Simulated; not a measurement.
KI (rock salt, Fm-3m), the unnamed program at the PBE level (PAW), all energies at zero smearing, with the estimated change up to a 700 eV cutoff added, with one set of potentials and settings (totals compare only within such a set). Cell of 2 atoms (1 K, 1 I): -9053.699 eV.

```csv
element,reference phase,E (eV/atom)
K,"Im-3m, 1 atoms in the cell",-1537.7858
I,"Cmce, 4 atoms in the cell",-7512.9095
```

Formation energy per atom, worked out: (-9053.699 − 1×(-1537.7858) − 1×(-7512.9095))/2 = -1.502 eV/atom (-145 kJ per mol of atoms), at 0 K, without zero-point energy or fitted corrections.

Measured, for comparison: ΔH_f (eV/atom) -1.70 [room temperature; 298 K; as given in Amanda Wang, Ryan Kingsbury, Matthew McDermott et al., Scientific Reports (2021), doi:10.1038/s41598-021-94550-5] against -1.50. The calculation is for a static lattice.

The cell was relaxed with PBE under the symmetry of its start. The references are the lowest solids computed at this level, not always the standard phases. Spin–orbit coupling is left out wherever it is not named.

Potentials: the later of the program's two PAW sets.
